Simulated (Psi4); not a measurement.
# wB97M-V/6-31G(d) (spherical functions) run of C4H5N ((Z)-2-Butenenitrile)

What is the energy change on altering one bond length of C4H5N ((Z)-2-Butenenitrile) at wB97M-V/6-31G* (spherical functions)? 

The results are computed with Psi4 1.11.

1 further run of the same task is left out (set aside as unsound or not needed). Runs told in other sessions of the task aren't counted.

**Measured values to compare with.**

From NIST CCCBDB, for the gas: dipole moment 4.08 D.

The results are compared with them further down.

## 1. Starting point

C4H5N: 10 atoms, total charge 0, spin state singlet. As SMILES, `C/C=C\C#N`. Geometry: relaxed at PBE0-D4/def2-TZVP.

Bond lengths: C1–C2 1.482 Å, C2–C3 1.335 Å, C3–C4 1.422 Å, C4–N5 1.153 Å, C1–H6 1.090 Å, C1–H7 1.094 Å, C1–H8 1.094 Å, C2–H9 1.087 Å, C3–H10 1.084 Å. Some angles: C1–C2–C3 125.9°, C2–C3–C4 122.8°, C3–C4–N5 179.4°, C1–C2–H9 117.0°, C3–C2–H9 117.1°, C2–C1–H6 112.1°, C2–C1–H7 110.3°, C2–C1–H8 110.3°, C2–C3–H10 121.1°, C4–C3–H10 116.1°.

## 2. The energy at wB97M-V/6-31G(d) (spherical functions)

c4h5n.in reads:

```
memory 2200 mb

molecule geom {
  0 1
  C
  C 1 r2
  C 2 r3 1 a3
  C 3 r4 2 a4 1 d4
  N 4 r5 2 a5 3 d5
  H 1 r6 2 a6 3 d6
  H 1 r7 6 a7 2 d7
  H 1 r8 6 a8 7 d8
  H 2 r9 3 a9 4 d9
  H 3 r10 2 a10 9 d10

  r2 = 1.482328
  r3 = 1.334918
  a3 = 125.92165
  r4 = 1.421792
  a4 = 122.78213
  d4 = 0.00115
  r5 = 1.152641
  a5 = 153.01274
  d5 = 179.9997
  r6 = 1.09025
  a6 = 112.09218
  d6 = -0.03237
  r7 = 1.094379
  a7 = 108.75179
  d7 = -122.20939
  r8 = 1.094379
  a8 = 108.75359
  d8 = -115.57662
  r9 = 1.086628
  a9 = 117.07926
  d9 = 179.9989
  r10 = 1.083915
  a10 = 121.09438
  d10 = -0.00034
  symmetry c1
  no_reorient
  no_com
}

set {
  basis                6-31G*
  puream               true
  e_convergence        1e-09
  d_convergence        1e-08
  scf_type             pk
  dft_radial_points    99
  dft_spherical_points 590
}

energy('wb97m-v')
print_variables()
```

Run with:

```
$ psi4 -i c4h5n.in -o c4h5n.out -n 1
```

c4h5n.out:

```text
[...]
  Running in c1 symmetry.
[...]
  Nuclear repulsion =  142.540547275758456
[...]
  Multiplicity = 1
[...]
  Nalpha       = 18
  Nbeta        = 18
[...]
    Number of basis functions: 80
[...]
   @RKS iter   1:  -209.89284448575032   -8.62445e-01   6.94802e-03 ADIIS/DIIS
[...]
   @RKS iter  13:  -210.05559917844317   -2.04636e-12   3.79227e-09 DIIS
[...]
    Orbital Energies [Eh]
    ---------------------
    Doubly Occupied:
       1A    -14.519172     2A    -10.396315     3A    -10.394336
       4A    -10.391508     5A    -10.362062     6A     -1.028482
       7A     -0.950979     8A     -0.847856     9A     -0.735195
      10A     -0.622091    11A     -0.591198    12A     -0.539291
      13A     -0.501807    14A     -0.488668    15A     -0.470677
      16A     -0.460197    17A     -0.427820    18A     -0.361577
[...]
  @RKS Final Energy:  -210.05559917844317
   => Energetics <=
    Nuclear Repulsion Energy =            142.5405472757584562
    One-Electron Energy =                -563.7136278270447747
    Two-Electron Energy =                 232.3081217637165992
    DFT Exchange-Correlation Energy =     -21.3331924181883501
    Empirical Dispersion Energy =           0.0000000000000000
    VV10 Nonlocal Energy =                  0.1425520273149088
    Total Energy =                       -210.0555991784431740
[...]
 Multipole Moments:
 ------------------------------------------------------------------------------------
     Multipole            Electronic (a.u.)      Nuclear  (a.u.)        Total (a.u.)
 ------------------------------------------------------------------------------------
 L = 1.  Multiply by 2.5417464519 to convert [e a0] to [Debye]
 Dipole X            :          0.0001223           -0.0001943           -0.0000721
 Dipole Y            :         -4.7624883            6.3737726            1.6112843
 Dipole Z            :          2.5126924           -2.3263557            0.1863367
 Magnitude           :                                                    1.6220230
[...]
```

It took 2.9 min on 1 thread of Intel Xeon 6975P-C (Granite Rapids), shared host; peak memory 1.3 GiB.

## 3. The distorted shape at the same level

input.inp reads:

```
memory 2200 MB

molecule {
  0 1
  C     -0.497134    -1.296251     0.786307
  C      0.876756    -0.763621     0.947637
  C      1.377556     0.310349     0.332987
  C      0.245920     1.488860    -1.037750
  N     -0.355550     2.133460    -1.780250
  H     -1.087684    -0.702631     0.088087
  H     -0.463814    -2.329981     0.428597
  H     -1.011494    -1.318261     1.752027
  H      1.535566    -1.296221     1.628127
  H      2.397616     0.631549     0.509567
  symmetry c1
}

set {
  basis 6-31G*
  puream true
  e_convergence 1e-09
  d_convergence 1e-08
  scf_type pk
  dft_radial_points 99
  dft_spherical_points 590
}

E = energy("wb97m-v")
print_variables()
```

Run with:

```
$ psi4 input.inp input.out -n 1
```

input.out:

```text
[...]
  Running in c1 symmetry.
[...]
  Nuclear repulsion =  130.496292167782286
[...]
  Multiplicity = 1
[...]
  Nalpha       = 18
  Nbeta        = 18
[...]
    Number of basis functions: 80
[...]
   @RKS iter   1:  -209.75724320983602   -1.29746e+00   7.64141e-03 DIIS/ADIIS
[...]
   @RKS iter  13:  -209.94331991296511   -2.24532e-12   3.90735e-09 DIIS
[...]
    Orbital Energies [Eh]
    ---------------------
    Doubly Occupied:
       1A    -14.507868     2A    -10.457159     3A    -10.409873
       4A    -10.395875     5A    -10.369275     6A     -1.007481
       7A     -0.951367     8A     -0.836703     9A     -0.688145
      10A     -0.618659    11A     -0.546336    12A     -0.543166
      13A     -0.505156    14A     -0.499150    15A     -0.428414
      16A     -0.428365    17A     -0.422815    18A     -0.391510
[...]
  @RKS Final Energy:  -209.94331991296511
   => Energetics <=
    Nuclear Repulsion Energy =            130.4962921677822862
    One-Electron Energy =                -539.6520844587334977
    Two-Electron Energy =                 220.2521985424575348
    DFT Exchange-Correlation Energy =     -21.1834475352123519
    Empirical Dispersion Energy =           0.0000000000000000
    VV10 Nonlocal Energy =                  0.1437213707409513
    Total Energy =                       -209.9433199129651086
[...]
 Multipole Moments:
 ------------------------------------------------------------------------------------
     Multipole            Electronic (a.u.)      Nuclear  (a.u.)        Total (a.u.)
 ------------------------------------------------------------------------------------
 L = 1.  Multiply by 2.5417464519 to convert [e a0] to [Debye]
 Dipole X            :          0.9444211           -0.1426118            0.8018093
 Dipole Y            :          4.7416700           -6.2238207           -1.4821507
 Dipole Z            :         -3.2381745            4.7046619            1.4664874
 Magnitude           :                                                    2.2338877
[...]
```

It took 2.8 min on 1 thread of Intel Xeon 6975P-C (Granite Rapids), shared host; peak memory 1.6 GiB.

## 4. What came out

At wB97M-V/6-31G* (spherical functions):

| quantity | value |
| --- | --- |
| first shape: total energy | -210.05560 Eh |
| first shape: dipole moment | 4.12 D |
| first shape: HOMO energy | -9.84 eV |
| first shape: LUMO energy | 1.25 eV |
| first shape: HOMO–LUMO gap | 11.09 eV |
| distorted shape: total energy | -209.94332 Eh |
| distorted shape: dipole moment | 5.68 D |
| distorted shape: HOMO energy | -10.65 eV |
| distorted shape: LUMO energy | 0.17 eV |
| distorted shape: HOMO–LUMO gap | 10.82 eV |
| energy change with the C3–C4 bond stretched from 1.422 to 2.133 Å | 3.055 eV |

With the C3–C4 bond stretched from 1.422 to 2.133 Å the energy rises by 3.06 eV (295 kJ/mol). The first shape isn't relaxed at this level, so the change isn't measured from a minimum. The measured dipole moment is 4.08 D (NIST CCCBDB); the computed value is 0.04 D (1.0 %) too high.
